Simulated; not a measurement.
# H₂O₂ (triplet): inputs that go wrong at distance O1–H3 along a hydrogen transfer = 1.520 Å

3 inputs are run for H₂O₂ (triplet) as typed; the log has to tell whether the result can be used and what must change.

Computed with an electronic-structure code, Gaussian basis. Level: the settings change from run to run.

4 further runs of the same task are left out: 3 that didn't finish, 1 set aside as unsound or not needed.

**1. The geometry**

The geometry derives from fragments relaxed apart (PBE0/def2-TZVP) and kept rigid, so it is no stationary point. A hydrogen atom is moved between rigid fragments.

4 atoms, charge 0, spin multiplicity 3.

Atoms are counted from 1 here; the program's logs count them from 0.

Bond lengths: O1–H2 0.960 Å, H3–O4 0.990 Å.

**2. Try 1**

Input file in.yaml:

```yaml
crystal:
  periodic: [false, false, false]
  atoms:
    - {symbol: O, position_ang: [-1.218276, -0.027457, 0.000000]}
    - {symbol: H, position_ang: [-1.467586, 0.899119, 0.000000]}
    - {symbol: H, position_ang: [0.301724, -0.027457, 0.000000]}
    - {symbol: O, position_ang: [1.291724, -0.027457, 0.000000]}
basis:
  gaussian: {orbitals: cc-pVDZ}
magnetization: {spin_polarized: false, initial_magnetization: 2}
correlation: {active_space: {window: {electrons: 4, orbitals: 3}, states: [{multiplicity: 3, weights: [1, 0.5, 1, 1]}]}}
accuracy: high
output: {forces: true}
```

The run is started by

```bash
$ dft run in.yaml --threads 1 --pin off --events-out ev --progress --plain --max-ram 2393MiB
```

The program printed:

```text
Functional definition: HF
  name "HF"
  cite "Fock, Z. Phys. 61, 126 (1930) doi:10.1007/BF01340294"
  parent pbe
  exchange = exact_x
  correlation = 0
701 factors; integrals over basis functions are off by at most 3.3e-9 eV
mean field evaluation 1: about -4096.7687 eV, gradient 3.2e1 eV
mean field evaluation 2: about -4096.7854 eV, gradient 3.2e1 eV
mean field evaluation 4: about -4096.2940 eV, gradient 3.6e1 eV
mean field evaluation 8: about -4097.5065 eV, gradient 4.0e1 eV
mean field evaluation 16: about -4102.7535 eV, gradient 1.1e-8 eV
mean field evaluation 32: about -4102.5931 eV, gradient 2.8e-8 eV
mean field evaluation 64: about -4102.6172 eV, gradient 2.0e-1 eV
mean field evaluation 96: about -4102.6058 eV, gradient 3.8e-1 eV
mean field evaluation 128: about -4102.7515 eV, gradient 1.1e-2 eV
mean field evaluation 160: about -4102.6486 eV, gradient 2.6e0 eV
mean field evaluation 192: about -4102.5890 eV, gradient 1.0e0 eV
mean field evaluation 224: about -4102.7460 eV, gradient 5.2e-5 eV
mean field evaluation 256: about -4102.6177 eV, gradient 2.4e-4 eV
mean field -4102.75352799 eV, -150.7734112074 hartree, gradient 1.6e-8 eV, S^2 2.000000; 17 other end points of the search recorded, 0 dependent functions left out
reference -4102.75352799 eV, -150.7734112074 hartree; 10, 8 occupied and 28, 30 virtual orbitals, 701 factors
Error: 4 states are sought, and the space of determinants holds 3 states of this symmetry and spin
```

Run time: 1.2 s. Hardware: 1 thread of Arm Neoverse V2, shared host.

**Diagnosis.** The run stopped with an error. It says: «4 states are sought, and the space of determinants holds 3 states of this symmetry and spin». Cure: ask for fewer states or enlarge the space.

**3. Try 2**

Input file in.yaml:

```yaml
crystal:
  periodic: [false, false, false]
  atoms:
    - {symbol: O, position_ang: [-1.218276, -0.027457, 0.000000]}
    - {symbol: H, position_ang: [-1.467586, 0.899119, 0.000000]}
    - {symbol: H, position_ang: [0.301724, -0.027457, 0.000000]}
    - {symbol: O, position_ang: [1.291724, -0.027457, 0.000000]}
basis:
  gaussian: {orbitals: 6-31G, point_charges: [{charge: -0.50, position_ang: [4.071, -0.143, -0.638]}]}
magnetization: {spin_polarized: false, initial_magnetization: 3}
hamiltonian: {xc: {name: B3LYP}}
correlation: {method: bccd, electrons: all}
scf: {lower_state_search: off}
```

The command is unchanged.

The program printed:

```text
Error: a molecule whose nuclei and cores have a total charge of 18 cannot have a net charge of 0 together with 3 unpaired electrons
```

Run time: 0.03 s. Hardware: 1 thread of Arm Neoverse V2, shared host.

**Diagnosis.** The run was refused. The number of unpaired electrons doesn't fit the electron count. Cure: make charge and initial_magnetization agree.

**4. Try 3**

Input file in.yaml:

```yaml
crystal:
  periodic: [false, false, false]
  atoms:
    - {symbol: O, position_ang: [-1.218276, -0.027457, 0.000000]}
    - {symbol: H, position_ang: [-1.467586, 0.899119, 0.000000]}
    - {symbol: H, position_ang: [0.301724, -0.027457, 0.000000]}
    - {symbol: O, position_ang: [1.291724, -0.027457, 0.000000]}
basis:
  gaussian: {orbitals: cc-pVDZ}
correlation: {method: sc_nevpt2, electrons: all, active_space: {window: {electrons: 4, orbitals: 4}}}
scf: {lower_state_search: light}
magnetization: {spin_polarized: true, initial_magnetization: 2}
```

The command is unchanged.

The program printed:

```text
Error: invalid value for `correlation.active_space`: it starts from restricted Hartree–Fock orbitals; set hamiltonian.xc: hf without magnetization.spin_polarized
```

It took 0.03 s on 1 thread of Arm Neoverse V2, shared host.

What is wrong: The run was refused. An active space is asked on unrestricted orbitals. Cure: drop spin_polarized: true.

**5. How the runs ended**

| try | level | ended | cause | time |
| --- | --- | --- | --- | --- |
| 1 | CASSCF(4,3)/cc-pVDZ | stopped by an error | 4 states are sought, and the space of determinants holds 3 states of this symmetry and spin | 1.2 s |
| 2 | BCCD/6-31G | refused | the number of unpaired electrons doesn't fit the electron count | 0.03 s |
| 3 | NEVPT2(4,4)/cc-pVDZ | refused | an active space is asked on unrestricted orbitals | 0.03 s |

1 stopped by an error, 2 refused.
